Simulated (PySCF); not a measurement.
# Isomerisation enthalpies of C4H9NO

**Experimental background.**

From CRC Handbook of Chemistry and Physics, for the gas at 298.15 K: enthalpy of formation of `CC(C)C(N)=O` -282.6 kJ/mol; enthalpy of formation of `CC(=O)N(C)C` (N,N-dimethylacetamide) -228 kJ/mol.

How close the calculation comes is told at the end.

Differences of these values give the isomerisation enthalpies. Geometries: GFN2-xTB; runs in PySCF, gas phase, with a dispersion term only where the level names one. Total electronic energies (Eh):

| SMILES | PBE0/pcSseg-1 |
| --- | --- |
| CC(C)C(N)=O | -287.47930 |
| CC(=O)N(C)C | -287.46278 |

Zero-point and thermal terms are left out, so the computed numbers are electronic energies.

## Comparison

Relative to `CC(C)C(N)=O`, the lowest by measurement, in kJ/mol (measured: enthalpies at 298.15 K; computed: electronic energies):

| SMILES | measured | PBE0/pcSseg-1 |
| --- | --- | --- |
| CC(C)C(N)=O | 0.0 | 0.0 |
| CC(=O)N(C)C | 54.6 | 43.4 |

Measured values: -282.6 kJ/mol (298.15 K; CRC Handbook of Chemistry and Physics) for the first row; the others come from the same table. Unsigned miss: PBE0/pcSseg-1 11.2 kJ/mol. One conformer stands for `CC(C)C(N)=O` and `CC(=O)N(C)C`, not necessarily the lowest, while the measurement averages over conformers. Where a level misses, the cause wasn't examined.

Conformer computed: `[CH3:1][C:2](=[O:3])[N:4]([CH3:5])[CH3:6]`: C1–C2–N4–C5 -176°.

Two timed runs behind this (PBE0/pcSseg-1 NMR shielding; inputs of 15 atoms) took 15 s of wall time each, on one thread of Intel Xeon at 2.3 GHz (where recorded). Some hosts were shared with other jobs.
